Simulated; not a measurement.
**CH₅Al (triplet): correlated methods under varied settings at distance Al1–H4 along a hydrogen transfer = 1.705 Å**

Aim: run CH₅Al (triplet) at one geometry under a spread of methods and options, and see what each costs and gives.

Method: the settings change from run to run; program: unnamed code, Gaussian basis.

7 further runs of the same task are left out: 1 for a mislabelled method, 6 that didn't finish.

## (1) The geometry

The geometry derives from fragments relaxed apart (PBE0/def2-TZVP) and kept rigid, so it is no stationary point. A hydrogen atom is moved between rigid fragments.

7 atoms, charge 0, spin multiplicity 3.

Atoms are counted from 1 here; the program's logs count them from 0.

Bond lengths: Al1–H2 1.586 Å, Al1–H3 1.586 Å, Al1–H4 1.705 Å, C5–H6 1.079 Å, C5–H7 1.079 Å. Angles: H2–Al1–H3 120.0°, H2–Al1–H4 120.0°, H3–Al1–H4 120.0°, H6–C5–H7 134.8°.

As a file:

```xyz
7

Al   -1.00667    0.00000    0.00000
H    -1.79960    1.37338    0.00000
H    -1.79960   -1.37338    0.00000
H     0.69833    0.00000    0.00000
C     2.08533    0.00000    0.00000
H     2.49979    0.00000    0.99616
H     2.49979    0.00000   -0.99616
```

## (2) CASSCF(2,4)/STO-3G

in.yaml reads:

```yaml
crystal:
  periodic: [false, false, false]
  atoms:
    - {symbol: Al, position_ang: [-1.006674, 0.000000, 0.000000]}
    - {symbol: H, position_ang: [-1.799598, 1.373384, 0.000000]}
    - {symbol: H, position_ang: [-1.799598, -1.373384, 0.000000]}
    - {symbol: H, position_ang: [0.698326, 0.000000, 0.000000]}
    - {symbol: C, position_ang: [2.085326, 0.000000, 0.000000]}
    - {symbol: H, position_ang: [2.499794, 0.000000, 0.996161]}
    - {symbol: H, position_ang: [2.499794, 0.000000, -0.996161]}
basis:
  gaussian: {orbitals: STO-3G, point_charges: [{charge: -1.00, position_ang: [5.599, 0.012, 0.925]}]}
magnetization: {spin_polarized: false, initial_magnetization: 2}
correlation: {active_space: {window: {electrons: 2, orbitals: 4}, states: [{multiplicity: 3, weights: [1, 1, 1]}]}}
accuracy: high
scf: {lower_state_search: off}
```

Started as:

```console
$ dft run in.yaml --threads 1 --pin off --events-out ev --progress --plain --max-ram 2393MiB
```

Standard output:

```text
Functional definition: HF
  name "HF"
  cite "Fock, Z. Phys. 61, 126 (1930) doi:10.1007/BF01340294"
  parent pbe
  exchange = exact_x
  correlation = 0
these checks for a lower state are left out or cut short: stability, starts, cluster_reference, orbital_swaps, neighbouring_geometries, increment
317 factors; integrals over basis functions are off by at most 1.4e-8 eV
mean field evaluation 1: about -7593.6863 eV, gradient 1.2e1 eV
mean field evaluation 2: about -7593.7235 eV, gradient 1.2e1 eV
mean field evaluation 4: about -7594.8463 eV, gradient 1.1e0 eV
mean field evaluation 8: about -7594.8707 eV, gradient 5.7e-3 eV
mean field -7594.87068015 eV, -279.1063495072 hartree, gradient 8.1e-8 eV, S^2 2.000000; 0 other end points of the search recorded, 0 dependent functions left out
reference -7594.87068015 eV, -279.1063495072 hartree; 13, 11 occupied and 6, 8 virtual orbitals, 317 factors
state -7594.55916289 eV, -279.0949014591 hartree
state -7591.14322008 eV, -278.9693678764 hartree
state -7585.02098049 eV, -278.7443797212 hartree
Total energy: -7590.24112116 eV, -278.9362163523 hartree
Checks for a lower state left out: stability, starts, cluster_reference, orbital_swaps, neighbouring_geometries, increment
```

Wall time 0.12 s (1 thread of Arm Neoverse V2, shared host).

From the report: 16 determinants; active occupations (of the averaged states) 1.00, 0.33, 0.33, 0.33.

## (3) HF/def2-mTZVP

in.yaml, as its differences from that of step 2:

```diff
@@ -11,6 +11,5 @@
 basis:
-  gaussian: {orbitals: STO-3G, point_charges: [{charge: -1.00, position_ang: [5.599, 0.012, 0.925]}]}
-magnetization: {spin_polarized: false, initial_magnetization: 2}
-correlation: {active_space: {window: {electrons: 2, orbitals: 4}, states: [{multiplicity: 3, weights: [1, 1, 1]}]}}
-accuracy: high
-scf: {lower_state_search: off}
+  gaussian: {orbitals: def2-mTZVP}
+magnetization: {spin_polarized: true, initial_magnetization: 2}
+hamiltonian: {xc: hf}
+output: {forces: true, orbitals: {seedname: orbitals}}
```

The command is unchanged.

Standard output, shortened:

```text
Functional definition: HF
  name "HF"
  cite "Fock, Z. Phys. 61, 126 (1930) doi:10.1007/BF01340294"
  parent pbe
[...]
550 factors; integrals over basis functions are off by at most 1.2e-3 eV
[...]
mean field -7688.18841170 eV, -282.5357128888 hartree, gradient 3.0e-5 eV, S^2 2.045828; 0 other end points of the search recorded, 0 dependent functions left out
[...]
reference -7688.18841170 eV, -282.5357128888 hartree; 13, 11 occupied and 43, 45 virtual orbitals, 550 factors
Total energy: -7688.18841170 eV, -282.5357128888 hartree
Atom 0 at    -1.006674     0.000000     0.000000 Å, force    -1.213657    -0.000000     0.000000 eV/Å
Atom 1 at    -1.799598     1.373384     0.000000 Å, force    -0.125378     0.009950    -0.000000 eV/Å
Atom 2 at    -1.799598    -1.373384     0.000000 Å, force    -0.125378    -0.009950    -0.000000 eV/Å
Atom 3 at     0.698326     0.000000     0.000000 Å, force     1.408740     0.000000     0.000000 eV/Å
Atom 4 at     2.085326     0.000000     0.000000 Å, force    -0.960562    -0.000000    -0.000000 eV/Å
Atom 5 at     2.499794     0.000000     0.996161 Å, force     0.508118     0.000000    -0.515532 eV/Å
Atom 6 at     2.499794     0.000000    -0.996161 Å, force     0.508118     0.000000     0.515532 eV/Å
Dipole moment:     0.183013    -0.000000    -0.000000 e Å
```

Wall time 0.45 s (1 thread of Arm Neoverse V2, shared host).

From the report: ⟨S²⟩ of the determinant 2.046 (pure triplet: 2.00).

## (4) CCSD on UHF/cc-pVDZ

in.yaml, as its differences from that of step 3:

```diff
@@ -11,5 +11,5 @@
 basis:
-  gaussian: {orbitals: def2-mTZVP}
+  gaussian: {orbitals: cc-pVDZ}
 magnetization: {spin_polarized: true, initial_magnetization: 2}
-hamiltonian: {xc: hf}
-output: {forces: true, orbitals: {seedname: orbitals}}
+correlation: {method: ccsd, electrons: valence}
+scf: {lower_state_search: light}
```

Launched as before.

Standard output, shortened:

```text
Functional definition: HF
  name "HF"
  cite "Fock, Z. Phys. 61, 126 (1930) doi:10.1007/BF01340294"
  parent pbe
[...]
527 factors; integrals over basis functions are off by at most 1.2e-3 eV
[...]
mean field -7688.03737357 eV, -282.5301623399 hartree, gradient 1.7e-6 eV, S^2 2.043649; 1 other end points of the search recorded, 0 dependent functions left out
determinant -7688.03737357 eV, -282.5301623399 hartree, with singles and doubles -7694.38370008 eV, -282.7633855373 hartree
determinant -7686.60840106 eV, -282.4776485687 hartree, with singles and doubles -7693.17356848 eV, -282.7189140213 hartree
6 core orbitals not correlated: weight in the atoms' cores, before any rotation towards them, 1.000 or more for the frozen orbitals, at most 0.000 for the correlated occupied ones
reference -7688.03737357 eV, -282.5301623399 hartree; 7, 5 occupied and 44, 46 virtual orbitals, 527 factors
second order -5.13542218 eV of doubles, -0.00000000 eV of singles
cycle   1  -6.34637729 eV  change   -5.1e-5 eV  update   6.5e-4
[...]
cycle   7  -6.34665037 eV  change   -5.8e-6 eV  update   1.5e-6
Total energy: -7694.38402394 eV, -282.7633974391 hartree
```

Run time: 2.5 s. Hardware: 1 thread of Arm Neoverse V2, shared host.

From the report: ⟨S²⟩ of the determinant 2.044 (pure triplet: 2.00); correlation -6.3467 eV; T1 0.016; largest double amplitude 0.03.

## (5) NEVPT2(4,9)/6-31G

in.yaml, as its differences from that of step 4:

```diff
@@ -11,5 +11,4 @@
 basis:
-  gaussian: {orbitals: cc-pVDZ}
-magnetization: {spin_polarized: true, initial_magnetization: 2}
-correlation: {method: ccsd, electrons: valence}
-scf: {lower_state_search: light}
+  gaussian: {orbitals: 6-31G}
+magnetization: {spin_polarized: false, initial_magnetization: 2}
+correlation: {method: sc_nevpt2, electrons: outside_noble_gas, active_space: {window: {electrons: 4, orbitals: 9}}}
```

The command is unchanged.

Standard output, shortened:

```text
Functional definition: HF
  name "HF"
  cite "Fock, Z. Phys. 61, 126 (1930) doi:10.1007/BF01340294"
  parent pbe
[...]
425 factors; integrals over basis functions are off by at most 2.8e-4 eV
[...]
mean field -7686.24744330 eV, -282.4643836155 hartree, gradient 6.6e-6 eV, S^2 2.000000; 3 other end points of the search recorded, 0 dependent functions left out
reference -7686.24744330 eV, -282.4643836155 hartree; 13, 11 occupied and 19, 21 virtual orbitals, 425 factors
state -7687.20519496 eV, -282.4995803399 hartree
state -7687.20519496 eV, -282.4995803399 hartree; corrected -7689.58894004 eV, -282.5871813557 hartree
state -7686.85581696 eV, -282.4867409352 hartree
state -7686.85581696 eV, -282.4867409352 hartree; corrected -7689.59153345 eV, -282.5872766621 hartree
state -7686.85581696 eV, -282.4867409352 hartree; corrected -7689.59153345 eV, -282.5872766621 hartree
the orbitals are reached from a further start. From the first start the search ends at -7687.20518213 eV, -282.4995798683 hartree
WARN: the results are in doubt because another end's mean lies 0.349 eV lower, and its corrected mean 0.003 eV higher
Total energy: -7689.59153345 eV, -282.5872766621 hartree
In doubt: another end's mean lies 0.349 eV lower, and its corrected mean 0.003 eV higher
```

It took 10 s on 1 thread of Arm Neoverse V2, shared host.

From the report: 848 determinants; active occupations 1.97, 1.00, 1.00, 0.02, 0.00, 0.00, 0.00, 0.00, 0.00. The program marks this result as in doubt; its last lines say why.

## (6) All runs side by side

Where basis and cores are those of an earlier UCCSDT(Q)/cc-pVDZ run (-7694.5490 eV), and the state is the same kind, the miss against it is given. † marks a result that the program doubts.

| level | correlated | functions | energy (eV) | from UCCSDT(Q) (meV) | time |
| --- | --- | --- | --- | --- | --- |
| CASSCF(2,4)/STO-3G (mean of several states, beside a point charge) |  | 19 | -7590.2411 |  | 0.12 s |
| HF/def2-mTZVP |  | 56 | -7688.1884 |  | 0.45 s |
| CCSD on UHF/cc-pVDZ | valence | 57 | -7694.3840 | 165.0 | 2.5 s |
| NEVPT2(4,9)/6-31G † | outside noble gas | 32 | -7689.5915 |  | 10 s |

## (7) Results

```
quantity                                                                       value
    runs                                                                           4
quickest  CASSCF(2,4)/STO-3G (mean of several states, beside a point charge), 0.12 s
 slowest                                                   NEVPT2(4,9)/6-31G †, 10 s
```

What this shows: Total energies in different bases, with other cores or another treatment of relativity can't be set against each other. NEVPT2(4,9)/6-31G † took 84 times as long as CASSCF(2,4)/STO-3G (mean of several states, beside a point charge); the jobs differ in more than the method.
